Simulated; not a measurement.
With PBE in a plane-wave PAW code, CdCl₂ in the trigonal phase (R-3m; Cd on 3a, Cl on 6c) relaxes to a = 3.908 Å, c = 20.215 Å. Cd has 6 nearest neighbours from 2.67 Å (octahedral); Cl has 3 nearest neighbours from 2.67 Å (trigonal pyramidal). Its formation energy from the elements is -1.11 eV/atom, with no fitted shifts.

The Kohn–Sham gap is 3.65 eV (smallest direct gap 3.67 eV). The valence maximum lies at T and the conduction minimum at Γ.

Measured, for comparison: gap (eV) 5.70 [compiled measured gap; temperature not stated; as given in Manish Kothakonda, Aaron D. Kaplan, Eric B. Isaacs et al., ACS Materials Au (2022), arXiv:2208.02841] against 3.65 (no spin–orbit coupling). The calculation is for a static lattice.

The workflow started from a Materials Project entry (that database holds measured and hypothetical structures alike); the Crystallography Open Database files this formula in space group No. 166, but the cells were not matched. Whether it is the stable phase at ambient conditions was not checked. The cell was relaxed with PBE under the symmetry of its start; whether a distortion lowers the energy is not shown. The volume lies over 15 % above that of the usual cell of this phase: another minimum, or an error of the functional. A crystal of weakly bound layers computed without a dispersion correction: the cell and the soft elastic constants depend strongly on that. The references are the lowest solids computed at this level, not always the standard phases (solids in place of the gases). Scalar-relativistic: spin–orbit coupling is off unless named, which matters more the heavier the elements.

Potentials: the later of the program's two PAW sets.
